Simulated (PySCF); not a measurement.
C$_{4}$H$_{10}$, triplet, at the geometry of the source list (a higher spin typed on purpose: for a closed-shell molecule this is an excited state) (in this run its highest filled SCF level lies above zero, so its values depend strongly on the basis, on diffuse functions most of all); PySCF with R2SCAN/6-31G*.

Input for PySCF:
```python
from pyscf import gto, scf, dft

mol = gto.M(
    atom='''
C    -0.035900    1.363400   -0.488500
C     0.029800    0.121900    0.396500
C     1.260300   -0.712500    0.052500
C    -1.239100   -0.711200    0.239800
H     0.858100    1.970800   -0.365100
H    -0.114500    1.078200   -1.535700
H    -0.900900    1.971700   -0.233400
H     0.108200    0.443300    1.441700
H     2.168900   -0.128500    0.181900
H     1.213200   -1.048200   -0.981500
H     1.322100   -1.588500    0.694500
H    -1.205500   -1.587200    0.883800
H    -2.117700   -0.126300    0.503100
H    -1.347000   -1.046900   -0.789700
''',
    basis='6-31g*',
    charge=0,
    spin=2,
    verbose=4,
)

mf = dft.UKS(mol)
mf.xc = 'r2scan'
mf.conv_tol = 1e-12
mf.kernel()
mf.analyze()
```

The log (banner, timings and long lists left out):

```
PySCF version 2.14.0

[INPUT] verbose = 4
[INPUT] num. atoms = 14
[INPUT] num. electrons = 34
[INPUT] charge = 0
[INPUT] spin (= nelec alpha-beta = 2S) = 2
[INPUT] symmetry False subgroup None
[INPUT] Mole.unit = angstrom
[INPUT] Symbol           X                Y                Z      unit          X                Y                Z       unit  Magmom
[...]
nuclear repulsion = 135.248882099874
number of shells = 44
number of NR pGTOs = 148
number of NR cGTOs = 76
basis = 6-31g*
ecp = {}

******** <class 'pyscf.dft.uks.UKS'> ********
method = UKS
initial guess = minao
damping factor = 0
level_shift factor = 0
DIIS = <class 'pyscf.scf.diis.CDIIS'>
diis_start_cycle = 1
diis_space = 8
diis_damp = 0
SCF conv_tol = 1e-12
SCF conv_tol_grad = None
SCF max_cycles = 50
direct_scf = True
direct_scf_tol = 1e-13
number electrons alpha = 18  beta = 16
XC library pyscf.dft.libxc version 7.1.2
    S. Lehtola, C. Steigemann, M. J. T. Oliveira, and M. A. L. Marques,  SoftwareX 7, 1–5 (2018)
XC functionals = r2scan
    J. W. Furness, A. D. Kaplan, J. Ning, J. P. Perdew, and J. Sun,  J. Phys. Chem. Lett. 11, 8208–8215 (2020)
    J. W. Furness, A. D. Kaplan, J. Ning, J. P. Perdew, and J. Sun,  J. Phys. Chem. Lett. 11, 9248–9248 (2020)
    J. W. Furness, A. D. Kaplan, J. Ning, J. P. Perdew, and J. Sun,  J. Phys. Chem. Lett. 11, 8208–8215 (2020)
    J. W. Furness, A. D. Kaplan, J. Ning, J. P. Perdew, and J. Sun,  J. Phys. Chem. Lett. 11, 9248–9248 (2020)
radial grids:
    Treutler-Ahlrichs [JCP 102, 346 (1995); DOI:10.1063/1.469408] (M4) radial grids

becke partition: Becke, JCP 88, 2547 (1988); DOI:10.1063/1.454033
pruning grids: <function nwchem_prune>
grids dens level: 3
symmetrized grids: False
atomic radii adjust function: <function treutler_atomic_radii_adjust>
small_rho_cutoff = 0
Set gradient conv threshold to 1e-06
tot grids = 154552
init E= -158.247974415066

cycle= 1 E= -157.918422946337  delta_E= 0.33  |g|= 0.322  |ddm|=  6.6

cycle= 2 E= -157.802853652798  delta_E= 0.116  |g|= 0.521  |ddm|=  5.6

cycle= 3 E= -157.961643538364  delta_E= -0.159  |g|= 0.156  |ddm|= 5.61

cycle= 4 E= -157.979720078646  delta_E= -0.0181  |g|= 0.0528  |ddm|= 2.23

cycle= 5 E= -157.981687401037  delta_E= -0.00197  |g|= 0.0161  |ddm|= 0.502

cycle= 6 E= -157.982008377842  delta_E= -0.000321  |g|= 0.00809  |ddm|= 0.432

cycle= 7 E= -157.98208720794  delta_E= -7.88e-05  |g|= 0.00672  |ddm|= 0.214

cycle= 8 E= -157.982136816195  delta_E= -4.96e-05  |g|= 0.00395  |ddm|= 0.0882

cycle= 9 E= -157.982156632571  delta_E= -1.98e-05  |g|= 0.00123  |ddm|= 0.0964

cycle= 10 E= -157.982162718975  delta_E= -6.09e-06  |g|= 0.000803  |ddm|= 0.0616

cycle= 11 E= -157.982164047273  delta_E= -1.33e-06  |g|= 0.000523  |ddm|= 0.0183

cycle= 12 E= -157.982164692584  delta_E= -6.45e-07  |g|= 0.000312  |ddm|= 0.00744

cycle= 13 E= -157.982164993192  delta_E= -3.01e-07  |g|= 0.00019  |ddm|= 0.0046

cycle= 14 E= -157.982165071292  delta_E= -7.81e-08  |g|= 0.000129  |ddm|= 0.0042

cycle= 15 E= -157.982165087293  delta_E= -1.6e-08  |g|= 4.22e-05  |ddm|= 0.00123

cycle= 16 E= -157.982165088846  delta_E= -1.55e-09  |g|= 1.13e-05  |ddm|= 0.000322

cycle= 17 E= -157.982165088882  delta_E= -3.52e-11  |g|= 1.02e-05  |ddm|= 0.000218

cycle= 18 E= -157.982165088976  delta_E= -9.4e-11  |g|= 3.18e-06  |ddm|= 0.000124

cycle= 19 E= -157.982165088986  delta_E= -1.05e-11  |g|= 1.07e-06  |ddm|= 5.06e-05

cycle= 20 E= -157.982165088986  delta_E= -5.68e-14  |g|= 5.87e-07  |ddm|= 8.53e-06

Extra cycle  E= -157.982165088987  delta_E= -1.31e-12  |g|= 9.92e-07  |ddm|= 7.1e-06
converged SCF energy = -157.982165088987  <S^2> = 2.0044738  2S+1 = 3.002981
**** SCF Summaries ****
Total Energy =                        -157.982165088987443
Nuclear Repulsion Energy =             135.248882099874237
One-electron Energy =                 -477.607539711597724
Two-electron Energy =                  184.376492522736015
Two-electron Coulomb Energy =          209.638397462281603
[...]
spin_pop of  0 C 3dxy     -0.00001
spin_pop of  0 C 3dyz      0.00038
spin_pop of  0 C 3dz^2     0.00042
spin_pop of  0 C 3dxz      0.00001
spin_pop of  0 C 3dx2-y2    0.00005
spin_pop of  1 C 1s       -0.00001
spin_pop of  1 C 2s        0.07777
spin_pop of  1 C 3s        0.00320
spin_pop of  1 C 2px       0.00665
spin_pop of  1 C 2py       0.03402
spin_pop of  1 C 2pz       0.31445
spin_pop of  1 C 3px       0.00021
spin_pop of  1 C 3py       0.00064
spin_pop of  1 C 3pz       0.00503
spin_pop of  1 C 3dxy      0.00003
spin_pop of  1 C 3dyz      0.00042
spin_pop of  1 C 3dz^2     0.00139
spin_pop of  1 C 3dxz     -0.00000
spin_pop of  1 C 3dx2-y2    0.00003
spin_pop of  2 C 1s       -0.00000
spin_pop of  2 C 2s        0.02823
spin_pop of  2 C 3s        0.00131
spin_pop of  2 C 2px       0.01244
spin_pop of  2 C 2py       0.01321
spin_pop of  2 C 2pz       0.04789
spin_pop of  2 C 3px       0.00665
spin_pop of  2 C 3py       0.00323
spin_pop of  2 C 3pz       0.00117
spin_pop of  2 C 3dxy     -0.00004
spin_pop of  2 C 3dyz      0.00019
spin_pop of  2 C 3dz^2     0.00026
spin_pop of  2 C 3dxz      0.00041
spin_pop of  2 C 3dx2-y2    0.00002
spin_pop of  3 C 1s       -0.00000
spin_pop of  3 C 2s        0.02826
spin_pop of  3 C 3s        0.00131
spin_pop of  3 C 2px       0.01979
spin_pop of  3 C 2py       0.01321
spin_pop of  3 C 2pz       0.04073
spin_pop of  3 C 3px       0.00711
spin_pop of  3 C 3py       0.00322
spin_pop of  3 C 3pz       0.00072
spin_pop of  3 C 3dxy     -0.00003
spin_pop of  3 C 3dyz      0.00019
spin_pop of  3 C 3dz^2     0.00029
spin_pop of  3 C 3dxz      0.00041
spin_pop of  3 C 3dx2-y2   -0.00001
spin_pop of  4 H 1s        0.04437
spin_pop of  4 H 2s        0.01523
spin_pop of  5 H 1s        0.08503
spin_pop of  5 H 2s        0.00862
spin_pop of  6 H 1s        0.04428
spin_pop of  6 H 2s        0.01522
spin_pop of  7 H 1s        0.45333
spin_pop of  7 H 2s        0.11903
spin_pop of  8 H 1s        0.04437
spin_pop of  8 H 2s        0.01523
spin_pop of  9 H 1s        0.08503
spin_pop of  9 H 2s        0.00861
spin_pop of  10 H 1s        0.04436
spin_pop of  10 H 2s        0.01522
spin_pop of  11 H 1s        0.04438
spin_pop of  11 H 2s        0.01523
spin_pop of  12 H 1s        0.04431
spin_pop of  12 H 2s        0.01523
spin_pop of  13 H 1s        0.08507
spin_pop of  13 H 2s        0.00862
 ** Mulliken Spin Density (per atom)  **
spin density of  0 C =      0.11522
spin density of  1 C =      0.44383
spin density of  2 C =      0.11497
spin density of  3 C =      0.11520
spin density of  4 H =      0.05960
spin density of  5 H =      0.09365
spin density of  6 H =      0.05951
spin density of  7 H =      0.57236
spin density of  8 H =      0.05960
spin density of  9 H =      0.09364
spin density of  10 H =      0.05959
spin density of  11 H =      0.05962
spin density of  12 H =      0.05954
spin density of  13 H =      0.09369
 ** Mulliken pop alpha/beta on meta-lowdin orthogonal AOs **
 ** Mulliken pop       alpha | beta **
In total            18.00000 | 16.00000
 ** Mulliken atomic charges   ( Nelec_alpha | Nelec_beta ) **
charge of  0C =     -0.32512  (     3.22017      3.10495 )
charge of  1C =     -0.00184  (     3.22283      2.77900 )
charge of  2C =     -0.32521  (     3.22009      3.10512 )
charge of  3C =     -0.32513  (     3.22016      3.10497 )
charge of  4H =      0.08070  (     0.48945      0.42985 )
charge of  5H =      0.15355  (     0.47005      0.37640 )
charge of  6H =      0.08072  (     0.48939      0.42989 )
charge of  7H =      0.03227  (     0.77004      0.19769 )
charge of  8H =      0.08073  (     0.48944      0.42984 )
charge of  9H =      0.15357  (     0.47004      0.37639 )
charge of  10H =      0.08074  (     0.48942      0.42984 )
charge of  11H =      0.08074  (     0.48944      0.42982 )
charge of  12H =      0.08070  (     0.48942      0.42988 )
charge of  13H =      0.15356  (     0.47006      0.37637 )
Dipole moment(X, Y, Z, Debye): -0.16460, -0.67397, -2.19080
```
